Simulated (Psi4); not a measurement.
CH4, charge -1, doublet, at the geometry of the source list (a state made from the parent by changing its charge; the spin is typed, not shown lowest) (a gas-phase anion, which may not be bound at this level); Psi4 with SVWN/def2-SVPD.

Here is a job for Psi4.
```
memory 2 GB

molecule {
-1 2
C    -0.00000000   -0.00000000    0.00000000
H    -0.70640000   -0.28200000   -0.76870000
H     0.11510000    1.07520000    0.00700000
H    -0.36470000   -0.32970000    0.96310000
H     0.95600000   -0.46350000   -0.20140000
}

set {
  basis def2-svpd
  reference uks
}

energy('svwn')
print_variables()
```

What the program printed (banner, timings and long lists left out):

```
   => Loading Basis Set <=

    Name: DEF2-SVPD
    Role: ORBITAL
    Keyword: BASIS

         ---------------------------------------------------------
                                   SCF
               by Justin Turney, Rob Parrish, Andy Simmonett
                          and Daniel G. A. Smith
                              UKS Reference
         ---------------------------------------------------------

  ==> Geometry <==

    Molecular point group: c1
    Full point group: C1

    Geometry (in Angstrom), charge = -1, multiplicity = 2:

       Center              X                  Y                   Z               Mass
    ------------   -----------------  -----------------  -----------------  -----------------
         C            0.000000000000     0.000000000000     0.000000000000    12.000000000000
         H           -0.706400000000    -0.282000000000    -0.768700000000     1.007825032230
         H            0.115100000000     1.075200000000     0.007000000000     1.007825032230
         H           -0.364700000000    -0.329700000000     0.963100000000     1.007825032230
         H            0.956000000000    -0.463500000000    -0.201400000000     1.007825032230

  Running in c1 symmetry.

  Rotational constants: A =      5.36444  B =      5.36411  C =      5.36387 [cm^-1]
  Rotational constants: A = 160821.82490  B = 160812.08140  C = 160804.88965 [MHz]
  Nuclear repulsion =   13.542709831428748

  Charge       = -1
  Multiplicity = 2
  Electrons    = 11
  Nalpha       = 6
  Nbeta        = 5

  ==> Algorithm <==

  SCF Algorithm Type is DF.
  DIIS enabled.
  MOM disabled.
  Fractional occupation disabled.
  Guess Type is SAD.
  Energy threshold   = 1.00e-06
  Density threshold  = 1.00e-06
  Integral threshold = 1.00e-12

  ==> Primary Basis <==

  Basis Set: DEF2-SVPD
    Blend: DEF2-SVPD
    Number of shells: 24
    Number of basis functions: 52
    Number of Cartesian functions: 54
    Spherical Harmonics?: true
    Max angular momentum: 2

  ==> DFT Potential <==

   => LibXC <=

    Version 7.1.2
    S. Lehtola, C. Steigemann, M. J. T. Oliveira, and M. A. L. Marques,  SoftwareX 7, 1–5 (2018) (10.1016/j.softx.2017.11.002)

   => Composite Functional: SVWN <=

    Slater exchange
    Vosko, Wilk & Nusair (VWN5_RPA)
    P. A. M. Dirac,  Math. Proc. Cambridge Philos. Soc. 26, 376 (1930) (10.1017/S0305004100016108)
    F. Bloch,  Z. Phys. 57, 545 (1929) (10.1007/BF01340281)
    S. H. Vosko, L. Wilk, and M. Nusair,  Can. J. Phys. 58, 1200 (1980) (10.1139/p80-159)

    Deriv               =              1
    GGA                 =          FALSE
    Meta                =          FALSE

    Exchange Hybrid     =          FALSE
    MP2 Hybrid          =          FALSE

   => Exchange Functionals <=

    1.0000         XC_LDA_X

   => Correlation Functionals <=

    1.0000   XC_LDA_C_VWN_RPA

   => LibXC Density Thresholds  <==

    XC_LDA_C_VWN_RPA:  1.00E-15
    XC_LDA_X:  1.00E-15

   => Molecular Quadrature <=

    Radial Scheme          =       TREUTLER
    Pruning Scheme         =           NONE
    Nuclear Scheme         =       TREUTLER

    Blocking Scheme        =         OCTREE
    BS radius alpha        =              1
    Pruning alpha          =              1
    Radial Points          =             75
    Spherical Points       =            302
    Total Points           =         109931
    Total Blocks           =            868
    Max Points             =            256
    Max Functions          =             52
    Weights Tolerance      =       1.00E-15

   => Loading Basis Set <=

    Name: (DEF2-SVPD AUX)
    Role: JKFIT
    Keyword: DF_BASIS_SCF

  ==> Integral Setup <==

  SCF_SUBTYPE=INCORE selected. In-core MEM_DF algorithm will be used.
  Using in-core AOs.

  ==> MemDFJK: Density-Fitted J/K Matrices <==

    J tasked:                   Yes
    K tasked:                    No
    wK tasked:                   No
    Algorithm:                 Core
    Schwarz Cutoff:           1E-12
    Mask sparsity (%):       0.0000
    Fitting Condition:        1E-10

   => Auxiliary Basis Set <=

  Basis Set: (DEF2-SVPD AUX)
    Blend: DEF2-UNIVERSAL-JKFIT
    Number of shells: 49
    Number of basis functions: 147
    Number of Cartesian functions: 169
    Spherical Harmonics?: true
    Max angular momentum: 4

  Minimum eigenvalue in the overlap matrix is 6.4158682695E-04.
  Reciprocal condition number of the overlap matrix is 8.8719986101E-05.
    Using symmetric orthogonalization.

  ==> Pre-Iterations <==

  SCF Guess: Superposition of Atomic Densities via on-the-fly atomic UHF (no occupation information).

   -------------------------
    Irrep   Nso     Nmo
   -------------------------
     A         52      52
   -------------------------
    Total      52      52
   -------------------------

  ==> Iterations <==

                           Total Energy        Delta E     RMS |[F,P]|

   @DF-UKS iter SAD:   -39.88120461751875   -3.98812e+01   0.00000e+00
   @DF-UKS iter   1:   -39.78035379340848    1.00851e-01   1.65014e-02 ADIIS/DIIS
   @DF-UKS iter   2:   -39.10173339909956    6.78620e-01   2.36206e-02 ADIIS/DIIS
   @DF-UKS iter   3:   -40.20080082958383   -1.09907e+00   7.92680e-04 ADIIS/DIIS
   @DF-UKS iter   4:   -40.20182782630834   -1.02700e-03   1.28294e-04 ADIIS/DIIS
   @DF-UKS iter   5:   -40.20186759538986   -3.97691e-05   1.78401e-05 DIIS
   @DF-UKS iter   6:   -40.20186811887908   -5.23489e-07   1.52128e-06 DIIS
   @DF-UKS iter   7:   -40.20186812514249   -6.26341e-09   1.70828e-07 DIIS
  Energy and wave function converged.

  ==> Post-Iterations <==

   Electrons on quadrature grid:
      Nalpha   =    5.9999989022 ; deviation = -1.098e-06
      Nbeta    =    4.9999996488 ; deviation = -3.512e-07
      Ntotal   =   10.9999985510 ; deviation = -1.449e-06

   @Spin Contamination Metric:   3.667812428E-04
   @S^2 Expected:                7.500000000E-01
   @S^2 Observed:                7.503667812E-01
   @S   Expected:                5.000000000E-01
   @S   Observed:                5.000000000E-01

    Orbital Energies [Eh]
    ---------------------

    Alpha Occupied:

       1A     -9.576483     2A     -0.436625     3A     -0.168255
       4A     -0.168249     5A     -0.168235     6A      0.125152

    Alpha Virtual:

       7A      0.228558     8A      0.228563     9A      0.228565
      10A      0.271365    11A      0.271374    12A      0.271377
      13A      0.286917    14A      0.286925    15A      0.396487
      16A      0.445485    17A      0.460526    18A      0.460531
      19A      0.460532    20A      0.483842    21A      0.483849
      22A      0.483857    23A      0.532628    24A      0.532634
      25A      0.532648    26A      0.600433    27A      0.600441
      28A      0.917263    29A      0.917290    30A      0.917300
      31A      1.011896    32A      1.041747    33A      1.041767
      34A      1.041772    35A      1.238580    36A      1.633415
      37A      1.633437    38A      1.788446    39A      1.788465
      40A      1.788476    41A      2.004120    42A      2.004161
      43A      2.004213    44A      2.377337    45A      2.377376
      46A      2.377398    47A      2.726908    48A      2.726971
      49A      2.818512    50A      3.135739    51A      3.135824
      52A      3.135862

    Beta Occupied:

       1A     -9.573525     2A     -0.433950     3A     -0.164952
       4A     -0.164946     5A     -0.164932

    Beta Virtual:

       6A      0.149875     7A      0.251537     8A      0.251542
       9A      0.251545    10A      0.289796    11A      0.289804
      12A      0.289806    13A      0.309220    14A      0.309228
      15A      0.413998    16A      0.466615    17A      0.483627
      18A      0.483631    19A      0.483632    20A      0.500268
      21A      0.500275    22A      0.500284    23A      0.553304
      24A      0.553310    25A      0.553323    26A      0.614939
      27A      0.614948    28A      0.926896    29A      0.926921
      30A      0.926932    31A      1.020018    32A      1.052253
      33A      1.052272    34A      1.052278    35A      1.246476
      36A      1.639160    37A      1.639182    38A      1.791334
      39A      1.791353    40A      1.791363    41A      2.007750
      42A      2.007792    43A      2.007843    44A      2.380660
      45A      2.380699    46A      2.380721    47A      2.730017
      48A      2.730080    49A      2.822359    50A      3.139785
      51A      3.139869    52A      3.139908

    Final Occupation by Irrep:
              A
    DOCC [     5 ]
    SOCC [     1 ]
    NA   [     6 ]
    NB   [     5 ]

  @DF-UKS Final Energy:   -40.20186812514249

   => Energetics <=

    Nuclear Repulsion Energy =             13.5427098314287484
    One-Electron Energy =                 -81.8831947240341265
    Two-Electron Energy =                  34.9281522432999978
    DFT Exchange-Correlation Energy =      -6.7895354758371145
    Empirical Dispersion Energy =           0.0000000000000000
    VV10 Nonlocal Energy =                  0.0000000000000000
    Total Energy =                        -40.2018681251424894

  UHF NO Occupations:
  HONO-2 :    4  A 1.9999395
  HONO-1 :    5  A 1.9999395
  HONO-0 :    6  A 1.0000000
  LUNO+0 :    7  A 0.0000605
  LUNO+1 :    8  A 0.0000605
  LUNO+2 :    9  A 0.0000605
  LUNO+3 :   10  A 0.0000019

Computation Completed

Properties will be evaluated at   0.000000,   0.000000,   0.000000 [a0]

Properties computed using the SCF density matrix

 Multipole Moments:

 ------------------------------------------------------------------------------------
     Multipole            Electronic (a.u.)      Nuclear  (a.u.)        Total (a.u.)
 ------------------------------------------------------------------------------------

 L = 1.  Multiply by 2.5417464519 to convert [e a0] to [Debye]
 Dipole X            :         -0.0000009           -0.0000000           -0.0000009
 Dipole Y            :          0.0000003           -0.0000000            0.0000003
 Dipole Z            :          0.0000209           -0.0000000            0.0000209
 Magnitude           :                                                    0.0000209

 ------------------------------------------------------------------------------------

  Variable Map:
  ----------------------------------------------------------------------------
  "CURRENT ENERGY"              =>     -40.201868125142
  "CURRENT REFERENCE ENERGY"    =>     -40.201868125142
  "DD SOLVATION ENERGY"         =>       0.000000000000
  "DFT FUNCTIONAL TOTAL ENERGY" =>     -40.201868125142
  "DFT TOTAL ENERGY"            =>     -40.201868125142
  "DFT VV10 ENERGY"             =>       0.000000000000
  "DFT XC ENERGY"               =>      -6.789535475837
  "GRID ELECTRONS ALPHA"        =>       5.999998902219
  "GRID ELECTRONS BETA"         =>       4.999999648776
  "GRID ELECTRONS TOTAL"        =>      10.999998550995
  "NUCLEAR REPULSION ENERGY"    =>      13.542709831429
  "ONE-ELECTRON ENERGY"         =>     -81.883194724034
  "PCM POLARIZATION ENERGY"     =>       0.000000000000
  "PE ENERGY"                   =>       0.000000000000
  "SCF ITERATION ENERGY"        =>     -40.201868125142
  "SCF ITERATIONS"              =>       7.000000000000
  "SCF TOTAL ENERGY"            =>     -40.201868125142
  "TWO-ELECTRON ENERGY"         =>      34.928152243300
  "XC GRID RADIAL POINTS"       =>      75.000000000000
  "XC GRID SPHERICAL POINTS"    =>     302.000000000000
  "XC GRID TOTAL POINTS"        =>  109931.000000000000

  Array Variable Map:
  ----------------------------------------------------------------------------
  "CURRENT DIPOLE"              =>      -0.000000939283 ... 0.000020854130 1 by 3
  "SCF DIPOLE"                  =>      -0.000000939283 ... 0.000020854130 1 by 3
  "SCF TOTAL ENERGIES"          =>     -39.881204617519 ... -40.201868125142 1 by 8
```
